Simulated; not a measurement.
# AlH4 (doublet): wave-function methods side by side at distance Al1–H4 along a hydrogen transfer = 2.252 Å, cc-pVDZ, part 2 of 2

Gaussian basis; cc-pVDZ, core rule «outside noble gas», up to 5 orbitals frozen. The steps go on from the part before.

**12. CASSCF and NEVPT2, 3 electrons in 3 orbitals**

File in.yaml:

```yaml
crystal:
  periodic: [false, false, false]
  atoms:
    - {symbol: Al, position_ang: [-0.119053, 0.000000, 0.000000]}
    - {symbol: H, position_ang: [-0.911977, 1.373384, 0.000000]}
    - {symbol: H, position_ang: [-0.911977, -1.373384, 0.000000]}
    - {symbol: H, position_ang: [2.132947, 0.000000, 0.000000]}
    - {symbol: H, position_ang: [2.877947, 0.000000, 0.000000]}
basis:
  gaussian: {orbitals: cc-pVDZ}
magnetization: {spin_polarized: false, initial_magnetization: 1}
correlation: {method: sc_nevpt2, electrons: outside_noble_gas, active_space: {window: {electrons: 3, orbitals: 3}}}
```

Started as:

```bash
$ dft run in.yaml --threads 1 --pin off --events-out ev --progress --plain --max-ram 2816MiB --backend cpu
```

The log of the run:

```text
Functional definition: HF
  name "HF"
  cite "Fock, Z. Phys. 61, 126 (1930) doi:10.1007/BF01340294"
  parent pbe
  exchange = exact_x
  correlation = 0
350 factors; integrals over basis functions are off by at most 1.3e-3 eV
mean field evaluation 1: about -6642.5394 eV, gradient 7.8e0 eV
mean field evaluation 2: about -6642.5403 eV, gradient 7.8e0 eV
mean field evaluation 4: about -6643.1917 eV, gradient 3.6e-1 eV
mean field evaluation 8: about -6643.1944 eV, gradient 1.9e-4 eV
mean field evaluation 16: about -6643.1871 eV, gradient 5.2e-1 eV
mean field -6643.19436943 eV, -244.1328901575 hartree, gradient 1.2e-6 eV, S^2 0.750000; 2 other end points of the search recorded, 0 dependent functions left out
reference -6643.19436943 eV, -244.1328901575 hartree; 9, 8 occupied and 29, 30 virtual orbitals, 350 factors
state -6643.68159313 eV, -244.1507952985 hartree
state -6643.68159313 eV, -244.1507952985 hartree; corrected -6645.61210100 eV, -244.2217401542 hartree
Total energy: -6645.61210100 eV, -244.2217401542 hartree
```

It took 0.52 s on 1 thread of AMD EPYC 7R13, shared host.

From the report: 9 determinants; active occupations 1.98, 1.00, 0.02.

**13. CASSCF and MRCISD+Q, 7 electrons in 8 orbitals**

in.yaml: that of step 12 with these lines changed.

```diff
@@ -11,2 +11,2 @@
 magnetization: {spin_polarized: false, initial_magnetization: 1}
-correlation: {method: sc_nevpt2, electrons: outside_noble_gas, active_space: {window: {electrons: 3, orbitals: 3}}}
+correlation: {method: fic_mrcisd_q, electrons: outside_noble_gas, active_space: {window: {electrons: 7, orbitals: 8}, shells: [{species: Al, l: s, shell: 3}, {species: Al, l: p, shell: 3}, {species: H, l: s, shell: 1}]}}
```

Same command.

The log of the run, cut to the lines that bear on the results:

```text
Functional definition: HF
  name "HF"
  cite "Fock, Z. Phys. 61, 126 (1930) doi:10.1007/BF01340294"
  parent pbe
[...]
665 factors; integrals over basis functions are off by at most 2.4e-7 eV
[...]
mean field -6643.19440401 eV, -244.1328914285 hartree, gradient 1.3e-6 eV, S^2 0.750000; 2 other end points of the search recorded, 0 dependent functions left out
reference -6643.19440401 eV, -244.1328914285 hartree; 9, 8 occupied and 29, 30 virtual orbitals, 665 factors
state -6644.55205124 eV, -244.1827840441 hartree
contracted CI cycle   1: correlation 0.00000000 eV, 0.0000000000 hartree, residual 1.03e1 eV
contracted CI cycle   2: correlation -1.68886182 eV, -0.0620645272 hartree, residual 2.02e0 eV
contracted CI cycle   3: correlation -1.76132517 eV, -0.0647275061 hartree, residual 5.26e-1 eV
contracted CI cycle   4: correlation -1.76579844 eV, -0.0648918959 hartree, residual 1.20e-1 eV
contracted CI cycle   5: correlation -1.76604647 eV, -0.0649010105 hartree, residual 3.21e-2 eV
contracted CI cycle   6: correlation -1.76606495 eV, -0.0649016897 hartree, residual 8.46e-3 eV
contracted CI cycle   7: correlation -1.76606622 eV, -0.0649017364 hartree, residual 2.45e-3 eV
contracted CI cycle   8: correlation -1.76606632 eV, -0.0649017403 hartree, residual 7.09e-4 eV
state -6644.55205124 eV, -244.1827840441 hartree; corrected -6646.38564848 eV, -244.2501674997 hartree
Total energy: -6646.38564848 eV, -244.2501674997 hartree
Checks for a lower state left out: starts, orbital_swaps
```

It took 2.9 s on 1 thread of AMD EPYC 7R13, shared host; peak memory 0.26 GiB.

From the report: 990 determinants; active occupations 1.98, 1.97, 1.97, 1.00, 0.03, 0.02, 0.02, 0.01.

**14. CASSCF and NEVPT2, 7 electrons in 8 orbitals**

in.yaml: that of step 13 with these lines changed.

```diff
@@ -11,2 +11,2 @@
 magnetization: {spin_polarized: false, initial_magnetization: 1}
-correlation: {method: fic_mrcisd_q, electrons: outside_noble_gas, active_space: {window: {electrons: 7, orbitals: 8}, shells: [{species: Al, l: s, shell: 3}, {species: Al, l: p, shell: 3}, {species: H, l: s, shell: 1}]}}
+correlation: {method: sc_nevpt2, electrons: outside_noble_gas, active_space: {window: {electrons: 7, orbitals: 8}, shells: [{species: Al, l: s, shell: 3}, {species: Al, l: p, shell: 3}, {species: H, l: s, shell: 1}]}}
```

Launched as before.

The log of the run:

```text
Functional definition: HF
  name "HF"
  cite "Fock, Z. Phys. 61, 126 (1930) doi:10.1007/BF01340294"
  parent pbe
  exchange = exact_x
  correlation = 0
665 factors; integrals over basis functions are off by at most 2.4e-7 eV
mean field evaluation 1: about -6642.5392 eV, gradient 7.8e0 eV
mean field evaluation 2: about -6642.5402 eV, gradient 7.8e0 eV
mean field evaluation 4: about -6643.1918 eV, gradient 3.6e-1 eV
mean field evaluation 8: about -6643.1944 eV, gradient 2.1e-4 eV
mean field evaluation 16: about -6643.1875 eV, gradient 5.1e-1 eV
mean field -6643.19440401 eV, -244.1328914285 hartree, gradient 1.3e-6 eV, S^2 0.750000; 2 other end points of the search recorded, 0 dependent functions left out
reference -6643.19440401 eV, -244.1328914285 hartree; 9, 8 occupied and 29, 30 virtual orbitals, 665 factors
state -6644.55205124 eV, -244.1827840441 hartree
state -6644.55205124 eV, -244.1827840441 hartree; corrected -6645.76222280 eV, -244.2272570284 hartree
Total energy: -6645.76222280 eV, -244.2272570284 hartree
Checks for a lower state left out: starts, orbital_swaps
```

Wall time 2 s (1 thread of AMD EPYC 7R13, shared host).

From the report: 990 determinants; active occupations 1.98, 1.97, 1.97, 1.00, 0.03, 0.02, 0.02, 0.01.

**15. Full CI**

in.yaml: that of step 14 with these lines changed.

```diff
@@ -11,2 +11,2 @@
 magnetization: {spin_polarized: false, initial_magnetization: 1}
-correlation: {method: sc_nevpt2, electrons: outside_noble_gas, active_space: {window: {electrons: 7, orbitals: 8}, shells: [{species: Al, l: s, shell: 3}, {species: Al, l: p, shell: 3}, {species: H, l: s, shell: 1}]}}
+correlation: {method: fci, electrons: outside_noble_gas}
```

Started as:

```bash
$ dft run in.yaml --threads 2 --pin off --events-out ev --progress --plain --max-ram 16896MiB --backend cuda --devices 0, --max-vram 18GiB
```

The log of the run:

```text
Functional definition: HF
  name "HF"
  cite "Fock, Z. Phys. 61, 126 (1930) doi:10.1007/BF01340294"
  parent pbe
  exchange = exact_x
  correlation = 0
665 factors; integrals over basis functions are off by at most 2.4e-7 eV
mean field evaluation 1: about -6642.5392 eV, gradient 7.8e0 eV
mean field evaluation 2: about -6642.5402 eV, gradient 7.8e0 eV
mean field evaluation 4: about -6643.1919 eV, gradient 3.6e-1 eV
mean field evaluation 8: about -6643.1944 eV, gradient 2.1e-4 eV
mean field evaluation 16: about -6643.1877 eV, gradient 5.0e-1 eV
mean field -6643.19440401 eV, -244.1328914285 hartree, gradient 1.3e-6 eV, S^2 0.750000; 2 other end points of the search recorded, 0 dependent functions left out
mean field evaluation 32: about -6643.1145 eV, gradient 1.5e0 eV
5 core orbitals not correlated: weight in the atoms' cores, before any rotation towards them, 1.000 or more for the frozen orbitals, at most 0.000 for the correlated occupied ones
reference -6643.19440401 eV, -244.1328914285 hartree; 4, 3 occupied and 29, 30 virtual orbitals, 665 factors
state -6646.38807667 eV, -244.2502567339 hartree
Total energy: -6646.38807667 eV, -244.2502567339 hartree
```

Run time: 15 s. Hardware: 1 × H100 (card shared with other runs) with 2 threads of AMD EPYC 7R13, shared host; peak host memory 0.89 GiB.

From the report: 55,991,320 determinants, symmetry A1.

**16. How many determinants matter**

Natural occupations of the FCI state about the gap (report; correlated orbitals 1 to 10): 1.965, 1.953, 1.947, 0.988, 0.026, 0.020, 0.020, 0.018, 0.009, 0.008. The count of effectively unpaired electrons, Σ n²(2 − n)², is 1.03; a single determinant of this spin has 1.

**17. All levels against the top one**

The yardstick is full CI for this spin, exact in this basis with these frozen cores. Rows without a time come out of other runs: HF, MP2 and CCSD of CCSD(T), CCSDT of CCSDT(Q), CASSCF and MRCISD of the multireference runs. The times of RCCSD(T), UCCSD(T) include forces.

Differences are taken before rounding.

```csv
method,energy from the lowest RHF (kJ/mol),from FCI (kJ/mol),time
RHF,0.0,+308.1,
UHF,-4.8,+303.3,
RMP2,-229.0,+79.2,
UMP2,-229.5,+78.7,
CISD,-290.5,+17.6,0.67 s
RCCSD,-303.0,+5.1,
UCCSD,-303.1,+5.0,
RCCSD(T),-306.7,+1.5,1.2 s
UCCSD(T),-306.7,+1.5,1.3 s
BCCD(T),-306.7,+1.5,1.1 s
RCCSDT,-308.1,+0.1,
UCCSDT,-308.1,+0.1,
RCCSDT(Q),-308.1,0.0,4.8 s
UCCSDT(Q),-308.2,0.0,4.2 s
RCCSDTQ,-308.1,0.0,9 s (GPU)
UCCSDTQ,-308.2,0.0,7 s (GPU)
CASSCF pair,-47.0,+261.1,
NEVPT2 pair,-233.3,+74.9,0.52 s
MRCISD pair,-294.1,+14.0,
MRCISD+Q pair,-309.4,-1.3,0.55 s
CASSCF valence,-131.0,+177.1,
NEVPT2 valence,-247.8,+60.4,2 s
MRCISD valence,-301.4,+6.8,
MRCISD+Q valence,-307.9,+0.2,2.9 s
FCI,-308.1,0,15 s (GPU)
```

Some runs used a GPU and others CPU threads alone; cost is compared among the CPU runs only.

Among the levels timed on like hardware, those that no quicker one beats, quickest first: NEVPT2 pair (0.52 s, +74.9 kJ/mol); MRCISD+Q pair (0.55 s, -1.3 kJ/mol); MRCISD+Q valence (2.9 s, +0.2 kJ/mol); UCCSDT(Q) (4.2 s, 0.0 kJ/mol).

**18. Results**

This closing draws on all 2 parts.

```
                         quantity                                                                                                                 value
         FCI below the RHF energy                                                                                                            -3.1937 eV
                    RMP2 from FCI                                                                                                          +79.2 kJ/mol
                    UMP2 from FCI                                                                                                          +78.7 kJ/mol
                   RCCSD from FCI                                                                                                           +5.1 kJ/mol
                RCCSD(T) from FCI                                                                                                           +1.5 kJ/mol
                UCCSD(T) from FCI                                                                                                           +1.5 kJ/mol
               RCCSDT(Q) from FCI                                                                                                            0.0 kJ/mol
               UCCSDT(Q) from FCI                                                                                                            0.0 kJ/mol
             NEVPT2 pair from FCI                                                                                                          +74.9 kJ/mol
           MRCISD+Q pair from FCI                                                                                                           -1.3 kJ/mol
          NEVPT2 valence from FCI                                                                                                          +60.4 kJ/mol
levels within 1 kcal/mol (43 meV)  RCCSD(T), UCCSD(T), BCCD(T), RCCSDT, UCCSDT, RCCSDT(Q), UCCSDT(Q), RCCSDTQ, UCCSDTQ, MRCISD+Q pair, MRCISD+Q valence
                    T1 diagnostic                                                                                                                 0.018
   effectively unpaired electrons                                                                                                                  1.03
```

RCCSD(T) misses by +1.5 kJ/mol, 0.5 % of the correlation energy. MRCISD+Q pair falls below full CI: the +Q correction isn't variational, and the cores differ from full CI's. One determinant dominates. Of the multireference levels listed MRCISD+Q valence comes nearest in total energy (+0.2 kJ/mol), which doesn't show that its space is the better one. These misses are within one basis, not against nature; the frozen cores of restricted and unrestricted runs differ, which can shift their rows.

UCCSDT(Q) reaches 0.0 kJ/mol from the reference in 4.2 s; the quickest level in the cost chart, NEVPT2 pair, takes 0.52 s and misses by 74.9 kJ/mol.
